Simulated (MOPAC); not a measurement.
**PH2 (SMILES [PH2]): AM1**

Aim: the adiabatic ionisation energy of PH2 at AM1, from 2 runs. 

The calculation is run with MOPAC 23.2.5.

8 further runs of the same task are left out: 8 set aside as unsound or not needed.

**The experiment to reproduce.**

From NIST CCCBDB, for the gas: adiabatic ionisation energy 9.82 eV.

How close the calculation comes is told below.

## 1. Starting point

PH2: 3 atoms, total charge 0, spin state doublet. As SMILES, `[PH2]`. All atoms were displaced at random from a relaxed shape. The run starts from this shape.

Bond lengths: P1–H2 1.366 Å, P1–H3 1.399 Å. Angles: H2–P1–H3 91.2°.

## 2. A structure relaxation at AM1

The input, calc.mop:

```
AM1 GRADIENTS GNORM=0.01 DOUBLET DISP CYCLES=300 EF BONDS UHF THREADS=1 AUX(PRECISION=6)


P      0.517335 +1    -0.288820 +1     0.256290 +1
H      0.124256 +1     1.015424 +1     0.154687 +1
H     -0.620738 +1    -0.715874 +1    -0.435703 +1
```

Launch:

```bash
mopac calc.mop
```

calc.out:

```text
MOPAC v23.2.5
AM1 CALCULATION RESULTS
[...]
 *  GNORM      - EXIT WHEN GRADIENT NORM DROPS BELOW 0.010
[...]
           Empirical Formula: H2 P  =     3 atoms
      MOLECULAR POINT GROUP   :   Cs
[...]
 CYCLE:     1 TIME:   0.000 TIME LEFT:  2.00D  GRAD.:    32.362 HEAT:  34.85181
[...]
 CYCLE:     8 TIME:   0.000 TIME LEFT:  2.00D  GRAD.:     0.008 HEAT:  34.06367
[...]
     SCF FIELD WAS ACHIEVED
[...]
                              SUM =         34.06367 KCAL/MOL = FINAL HEAT OF FORMATION
          TOTAL ENERGY            =       -153.54829 EV
          ELECTRONIC ENERGY       =       -244.73001 EV
          CORE-CORE REPULSION     =         91.18172 EV
          COSMO AREA              =         59.48 SQUARE ANGSTROMS
          COSMO VOLUME            =         42.33 CUBIC ANGSTROMS
          GRADIENT NORM           =          0.00798          =       0.00461 PER ATOM
          IONIZATION POTENTIAL    =          9.699674 EV
          ALPHA SOMO LUMO (EV)    =         -9.700  1.384
          BETA  SOMO LUMO (EV)    =        -10.838 -1.804
          NO. OF ALPHA ELECTRONS  =          4
          NO. OF BETA  ELECTRONS  =          3
          MOLECULAR WEIGHT        =         32.9896         POINT GROUP:  C2v
[...]
                             CARTESIAN COORDINATES
   1    P        0.501864791    -0.283585959     0.247928336
   2    H        0.170800987     1.032290395     0.182931455
   3    H       -0.581523058    -0.761755581    -0.417594126
           Empirical Formula: H2 P  =     3 atoms
      MOLECULAR POINT GROUP   :   C2v
[...]
              NET ATOMIC CHARGES AND DIPOLE CONTRIBUTIONS
  ATOM NO.   TYPE          CHARGE      No. of ELECS.   s-Pop       p-Pop
    1          P          -0.054506        5.0545     1.85593     3.19857
    2          H           0.027254        0.9727     0.97275
    3          H           0.027251        0.9727     0.97275
 DIPOLE           X         Y         Z       TOTAL
 POINT-CHG.    -0.185     0.110    -0.096     0.235
 HYBRID        -1.446     0.856    -0.747     1.839
 SUM           -1.631     0.966    -0.842     2.075
[...]
                    (S**2)  =    0.751578
[...]
 * JOB ENDED NORMALLY *
[...]
```

It took 0.04 s on 1 thread of AMD EPYC 9R45 (Zen 5), shared host.

The path in brief:

| step | energy from the first frame kept (eV) | largest force (eV/Å) |
| --- | --- | --- |
| 0 | 0.0000 | 1.0999 |
| 1 | -0.0220 | 0.3633 |
| 2 | -0.0276 | 0.2128 |
| 3 | -0.0321 | 0.2049 |
| 4 | -0.0341 | 0.0724 |
| 5 | -0.0342 | 0.0142 |
| 6 | -0.0342 | 0.0062 |
| 7 | -0.0342 | 0.0002 |

After the run. Bond lengths: P1–H2 1.358 Å, P1–H3 1.358 Å. Angles: H2–P1–H3 97.1°.

## 3. The singlet cation: a geometry optimisation at AM1

The input, job.mop:

```
AM1 DISP GNORM=0.05 CYCLES=300 CHARGE=1 AUX(PRECISION=9) THREADS=1
optimise of H2P

P      0.501865 +1    -0.283586 +1     0.247928 +1
H      0.170801 +1     1.032290 +1     0.182931 +1
H     -0.581523 +1    -0.761756 +1    -0.417594 +1
```

Launch:

```bash
mopac job.mop
```

job.out:

```text
MOPAC v23.2.5
AM1 CALCULATION RESULTS
[...]
 *  GNORM      - EXIT WHEN GRADIENT NORM DROPS BELOW 0.050
[...]
           Empirical Formula: H2 P  =     3 atoms
      MOLECULAR POINT GROUP   :   C2v
[...]
 CYCLE:     1 TIME:   0.008 TIME LEFT:  2.00D  GRAD.:    25.545 HEAT:  255.2126
[...]
 CYCLE:     8 TIME:   0.000 TIME LEFT:  2.00D  GRAD.:     0.007 HEAT:  254.8427
[...]
     SCF FIELD WAS ACHIEVED
[...]
                              SUM =        254.84275 KCAL/MOL = FINAL HEAT OF FORMATION
          TOTAL ENERGY            =       -143.97440 EV
          ELECTRONIC ENERGY       =       -236.51959 EV
          CORE-CORE REPULSION     =         92.54519 EV
          COSMO AREA              =         58.88 SQUARE ANGSTROMS
          COSMO VOLUME            =         41.93 CUBIC ANGSTROMS
          GRADIENT NORM           =          0.00710          =       0.00410 PER ATOM
          IONIZATION POTENTIAL    =         17.307104 EV
          HOMO LUMO ENERGIES (EV) =        -17.307 -9.412
          NO. OF FILLED LEVELS    =          3
          MOLECULAR WEIGHT        =         32.9896         POINT GROUP:  C2v
[...]
                             CARTESIAN COORDINATES
   1    P        0.494753027    -0.279379068     0.244254410
   2    H        0.188296710     1.015316713     0.191341209
   3    H       -0.559593106    -0.768104066    -0.405639466
           Empirical Formula: H2 P  =     3 atoms
      MOLECULAR POINT GROUP   :   C2v
[...]
              NET ATOMIC CHARGES AND DIPOLE CONTRIBUTIONS
  ATOM NO.   TYPE          CHARGE      No. of ELECS.   s-Pop       p-Pop
    1          P           1.139441        3.8606     1.77055     2.09001
    2          H          -0.069714        1.0697     1.06971
    3          H          -0.069727        1.0697     1.06973
 DIPOLE           X         Y         Z       TOTAL
 POINT-CHG.     0.655    -0.388     0.339     0.834
 HYBRID        -1.820     1.078    -0.940     2.314
 SUM           -1.164     0.690    -0.601     1.481
[...]
 * JOB ENDED NORMALLY *
[...]
```

Run time: 0.04 s. Hardware: 1 thread of AMD EPYC 9R45 (Zen 5), shared host.

Step by step:

| step | energy from the first frame kept (eV) | largest force (eV/Å) |
| --- | --- | --- |
| 0 | 0.0000 | 0.8103 |
| 1 | -0.0146 | 0.1850 |
| 2 | -0.0154 | 0.0571 |
| 3 | -0.0157 | 0.0489 |
| 4 | -0.0160 | 0.0195 |
| 5 | -0.0160 | 0.0041 |
| 6 | -0.0160 | 0.0018 |
| 7 | -0.0160 | 0.0002 |

After the run. Bond lengths: P1–H2 1.332 Å, P1–H3 1.331 Å. Angles: H2–P1–H3 98.9°.

## 4. Summary of results

At AM1:

| quantity | value |
| --- | --- |
| run 1, AM1: total energy at the end | -5.64280 Eh |
| run 1, AM1: dipole moment | 2.07 D |
| run 1, AM1: HOMO energy (over α and β) | -9.70 eV |
| run 1, AM1: LUMO energy (over α and β) | -1.80 eV |
| run 1, AM1: heat of formation | 34.1 kcal/mol |
| run 1, AM1: ⟨S²⟩ | 0.752 |
| singlet cation: total energy at the end | -5.29096 Eh |
| singlet cation: HOMO energy | -17.31 eV |
| singlet cation: LUMO energy | -9.41 eV |
| singlet cation: HOMO–LUMO gap | 7.89 eV |
| singlet cation: heat of formation | 254.8 kcal/mol |
| adiabatic ionisation energy (to the singlet cation, no zero-point term) | 9.574 eV |

In words: The adiabatic ionisation energy (to the singlet cation, no zero-point term) is 9.57 eV (221 kcal/mol). The measured adiabatic value is 9.82 eV (NIST CCCBDB), which includes the change in zero-point energy. The optimisation (run 1, AM1) took 7 steps and changed the energy by -0.034 eV. The optimisation (singlet cation) took 7 steps and changed the energy by -0.016 eV.
